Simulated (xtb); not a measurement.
xtb input (GFN2-xTB):

```bash
xtb mol.xyz --gfn 2 --sp --chrg 1 --uhf 3
```
mol.xyz:
```
2

Si    -0.00000000    -0.00000000    -1.13393692
Si     0.00000000     0.00000000     1.13393692
```

Output:

```
-----------------------------------------------------------
     |                   =====================                   |
     |                           x T B                           |
     |                   =====================                   |
     |                         S. Grimme                         |
     |          Mulliken Center for Theoretical Chemistry        |
     |                    University of Bonn                     |
      -----------------------------------------------------------

   xtb is free software: you can redistribute it and/or modify it under
   the terms of the GNU Lesser General Public License as published by
   the Free Software Foundation, either version 3 of the License, or
   (at your option) any later version.

   xtb is distributed in the hope that it will be useful,
   but WITHOUT ANY WARRANTY; without even the implied warranty of
   MERCHANTABILITY or FITNESS FOR A PARTICULAR PURPOSE.  See the
   GNU Lesser General Public License for more details.

   Cite this work as:
   * C. Bannwarth, E. Caldeweyher, S. Ehlert, A. Hansen, P. Pracht,
     J. Seibert, S. Spicher, S. Grimme, WIREs Comput. Mol. Sci., 2020, 11,
     e01493. DOI: 10.1002/wcms.1493

   for GFN2-xTB:
   * C. Bannwarth, S. Ehlert and S. Grimme., J. Chem. Theory Comput., 2019,
     15, 1652-1671. DOI: 10.1021/acs.jctc.8b01176
   for GFN1-xTB:
   * S. Grimme, C. Bannwarth, P. Shushkov, J. Chem. Theory Comput., 2017,
     13, 1989-2009. DOI: 10.1021/acs.jctc.7b00118
   for GFN0-xTB:
   * P. Pracht, E. Caldeweyher, S. Ehlert, S. Grimme, ChemRxiv, 2019, preprint.
     DOI: 10.26434/chemrxiv.8326202.v1
   for GFN-FF:
   * S. Spicher and S. Grimme, Angew. Chem. Int. Ed., 2020, 59, 15665-15673.
     DOI: 10.1002/anie.202004239

   for ALPB and GBSA implicit solvation:
   * S. Ehlert, M. Stahn, S. Spicher, S. Grimme, J. Chem. Theory Comput.,
     2021, 17, 4250-4261. DOI: 10.1021/acs.jctc.1c00471

   for ddCOSMO and CPCM-X implicit solvation:
   * M. Stahn, S. Ehlert, S. Grimme, J. Phys. Chem. A,
     2023, XX, XXXX-XXXX. DOI: 10.1021/acs.jpca.3c04382

   for DFT-D4:
   * E. Caldeweyher, C. Bannwarth and S. Grimme, J. Chem. Phys., 2017,
     147, 034112. DOI: 10.1063/1.4993215
   * E. Caldeweyher, S. Ehlert, A. Hansen, H. Neugebauer, S. Spicher,
     C. Bannwarth and S. Grimme, J. Chem. Phys., 2019, 150, 154122.
     DOI: 10.1063/1.5090222
   * E. Caldeweyher, J.-M. Mewes, S. Ehlert and S. Grimme, Phys. Chem. Chem. Phys.
     2020, 22, 8499-8512. DOI: 10.1039/D0CP00502A

   for sTDA-xTB:
   * S. Grimme and C. Bannwarth, J. Chem. Phys., 2016, 145, 054103.
     DOI: 10.1063/1.4959605

   in the mass-spec context:
   * V. Asgeirsson, C. Bauer and S. Grimme, Chem. Sci., 2017, 8, 4879.
     DOI: 10.1039/c7sc00601b
   * J. Koopman and S. Grimme, ACS Omega 2019, 4, 12, 15120-15133.
     DOI: 10.1021/acsomega.9b02011

   for metadynamics refer to:
   * S. Grimme, J. Chem. Theory Comput., 2019, 155, 2847-2862
     DOI: 10.1021/acs.jctc.9b00143

   for SPH calculations refer to:
   * S. Spicher and S. Grimme, J. Chem. Theory Comput., 2021, 17, 1701-1714
     DOI: 10.1021/acs.jctc.0c01306

   for ONIOM refer to:
   * C. Plett, A. Katbashev, S. Ehlert, S. Grimme, M. Bursch,
     Phys. Chem. Chem. Phys., 2023, 25, 17860-17868. DOI: 10.1039/D3CP02178E

   for DIPRO refer to:
   * J. Kohn, N. Gildemeister, S. Grimme, D. Fazzi, A. Hansen,
     J. Chem. Phys., 2023, just accepted.

   for PTB refer to:
   * S. Grimme, M. Mueller, A. Hansen, J. Chem. Phys., 2023, 158, 124111.
     DOI: 10.1063/5.0137838

   with help from (in alphabetical order)
   P. Atkinson, C. Bannwarth, F. Bohle, G. Brandenburg, E. Caldeweyher
   M. Checinski, S. Dohm, S. Ehlert, S. Ehrlich, I. Gerasimov, C. Hölzer
   A. Katbashev, J. Kohn, J. Koopman, C. Lavigne, S. Lehtola, F. März, M. Müller,
   F. Musil, H. Neugebauer, J. Pisarek, C. Plett, P. Pracht, F. Pultar,
   J. Seibert, P. Shushkov, S. Spicher, M. Stahn, M. Steiner, T. Strunk,
   J. Stückrath, T. Rose, and J. Unsleber

   ID    Z sym.   atoms
    1   14 Si     1, 2

           -------------------------------------------------
          |                Calculation Setup                |
           -------------------------------------------------

           -------------------------------------------------
          |                 G F N 2 - x T B                 |
           -------------------------------------------------

        Reference                      10.1021/acs.jctc.8b01176
      * Hamiltonian:
        H0-scaling (s, p, d)           1.850000    2.230000    2.230000
        zeta-weighting                 0.500000
      * Dispersion:
        s8                             2.700000
        a1                             0.520000
        a2                             5.000000
        s9                             5.000000
      * Repulsion:
        kExp                           1.500000    1.000000
        rExp                           1.000000
      * Coulomb:
        alpha                          2.000000
        third order                    shell-resolved
        anisotropic                    true
        a3                             3.000000
        a5                             4.000000
        cn-shift                       1.200000
        cn-exp                         4.000000
        max-rad                        5.000000

          ...................................................
          :                      SETUP                      :
          :.................................................:
          :  # basis functions                  20          :
          :  # atomic orbitals                  18          :
          :  # shells                            6          :
          :  # electrons                         7          :
          :  max. iterations                   250          :
          :  Hamiltonian                  GFN2-xTB          :
          :  restarted?                      false          :
          :  GBSA solvation                  false          :
          :  PC potential                    false          :
          :  electronic temp.          300.0000000     K    :
          :  accuracy                    1.0000000          :
          :  -> integral cutoff          0.2500000E+02      :
          :  -> integral neglect         0.1000000E-07      :
          :  -> SCF convergence          0.1000000E-05 Eh   :
          :  -> wf. convergence          0.1000000E-03 e    :
          :  Broyden damping             0.4000000          :
          :  net charge                          1          :
          :  unpaired electrons                  3          :
          ...................................................

 iter      E             dE          RMSdq      gap      omega  full diag
   1     -2.9153155 -0.291532E+01  0.255E+01    1.32       0.0  T
   2     -2.9198017 -0.448621E-02  0.166E+01    1.34       1.0  T
   3     -2.9220226 -0.222092E-02  0.250E+00    1.45       1.0  T
   4     -2.9222706 -0.248009E-03  0.226E+00    1.43       1.0  T
   5     -2.9223220 -0.513231E-04  0.538E-01    1.44       1.0  T
   6     -2.9223235 -0.153383E-05  0.252E-01    1.44       1.0  T
   7     -2.9223239 -0.430145E-06  0.770E-03    1.44       9.2  T
   8     -2.9223239 -0.895639E-09  0.130E-03    1.44      54.5  T
   9     -2.9223239 -0.785612E-10  0.392E-06    1.44   18037.7  T
  10     -2.9223239  0.133227E-14  0.135E-06    1.44   52421.8  T

   *** convergence criteria satisfied after 10 iterations ***

         #    Occupation            Energy/Eh            Energy/eV
      -------------------------------------------------------------
         1        2.0000           -0.9305926             -25.3227
         2        2.0000           -0.7495124             -20.3953
         3        1.0000           -0.5354780             -14.5711
         4        1.0000           -0.5172775             -14.0758
         5        1.0000           -0.5172775             -14.0758 (HOMO)
         6                         -0.4644100             -12.6372 (LUMO)
         7                         -0.4644100             -12.6372
         8                         -0.4015052             -10.9255
         9                         -0.3170400              -8.6271
        10                         -0.3170400              -8.6271
       ...                                ...                  ...
        18                          0.6293088              17.1244
      -------------------------------------------------------------
                  HL-Gap            0.0528675 Eh            1.4386 eV
             Fermi-level           -0.5666696 Eh          -15.4199 eV

 SCC (total)                   0 d,  0 h,  0 min,  0.004 sec
 SCC setup                      ...        0 min,  0.000 sec ( 11.702%)
 Dispersion                     ...        0 min,  0.000 sec (  0.642%)
 classical contributions        ...        0 min,  0.000 sec (  0.421%)
 integral evaluation            ...        0 min,  0.000 sec ( 11.027%)
 iterations                     ...        0 min,  0.002 sec ( 45.638%)
 molecular gradient             ...        0 min,  0.001 sec ( 19.494%)
 printout                       ...        0 min,  0.000 sec ( 10.837%)

         :::::::::::::::::::::::::::::::::::::::::::::::::::::
         ::                     SUMMARY                     ::
         :::::::::::::::::::::::::::::::::::::::::::::::::::::
         :: total energy              -2.912387162400 Eh    ::
         :: gradient norm              0.021637740651 Eh/a0 ::
         :: HOMO-LUMO gap              1.438597902977 eV    ::
         ::.................................................::
         :: SCC energy                -2.922323928221 Eh    ::
         :: -> isotropic ES            0.093185840315 Eh    ::
         :: -> anisotropic ES         -0.008859970212 Eh    ::
         :: -> anisotropic XC         -0.012107974822 Eh    ::
         :: -> dispersion             -0.000999445218 Eh    ::
         :: repulsion energy           0.009936765822 Eh    ::
         :: add. restraining           0.000000000000 Eh    ::
         :: total charge               1.000000000000 e     ::
         :::::::::::::::::::::::::::::::::::::::::::::::::::::

           -------------------------------------------------
          |                Property Printout                |
           -------------------------------------------------

    * Orbital Energies and Occupations

         #    Occupation            Energy/Eh            Energy/eV
      -------------------------------------------------------------
         1        2.0000           -0.9305926             -25.3227
         2        2.0000           -0.7495124             -20.3953
         3        1.0000           -0.5354780             -14.5711
         4        1.0000           -0.5172775             -14.0758
         5        1.0000           -0.5172775             -14.0758 (HOMO)
         6                         -0.4644100             -12.6372 (LUMO)
         7                         -0.4644100             -12.6372
         8                         -0.4015052             -10.9255
         9                         -0.3170400              -8.6271
        10                         -0.3170400              -8.6271
        11                         -0.3091485              -8.4124
        12                         -0.3091485              -8.4124
        13                         -0.2519852              -6.8569
        14                         -0.2519852              -6.8569
        15                         -0.2334068              -6.3513
        16                         -0.1647604              -4.4834
       ...                                ...                  ...
        18                          0.6293088              17.1244
      -------------------------------------------------------------
Note: The following floating-point exceptions are signalling: IEEE_DENORMAL
normal termination of xtb
                  HL-Gap            0.0528675 Eh            1.4386 eV
             Fermi-level           -0.5666696 Eh          -15.4199 eV

     #   Z          covCN         q      C6AA      α(0)
     1  14 Si       0.955     0.500   216.952    32.004
     2  14 Si       0.955     0.500   216.952    32.004

 Mol. C6AA /au·bohr⁶  :        867.806331
 Mol. C8AA /au·bohr⁸  :      62071.275422
 Mol. α(0) /au        :         64.007942

Wiberg/Mayer (AO) data.
largest (>0.10) Wiberg bond orders for each atom

 ---------------------------------------------------------------------------
     #   Z sym  total        # sym  WBO       # sym  WBO       # sym  WBO
 ---------------------------------------------------------------------------
     1  14 Si   2.137 --     2 Si   2.137
     2  14 Si   2.137 --     1 Si   2.137
 ---------------------------------------------------------------------------

Topologies differ in total number of bonds
Writing topology from bond orders to xtbtopo.mol

molecular dipole:
                 x           y           z       tot (Debye)
 q only:        0.000       0.000       0.000
   full:       -0.000       0.000       0.000       0.000
molecular quadrupole (traceless):
                xx          xy          yy          xz          yz          zz
 q only:       -2.296       0.000      -2.296       0.000       0.000       4.592
  q+dip:       -4.124       0.000      -4.124       0.000      -0.000       8.249
   full:       -1.887      -0.000      -1.887      -0.000      -0.000       3.774

           -------------------------------------------------
          | TOTAL ENERGY               -2.912387162400 Eh   |
          | GRADIENT NORM               0.021637740651 Eh/α |
          | HOMO-LUMO GAP               1.438597902977 eV   |
           -------------------------------------------------

------------------------------------------------------------------------
------------------------------------------------------------------------
 total:
 SCF:
```
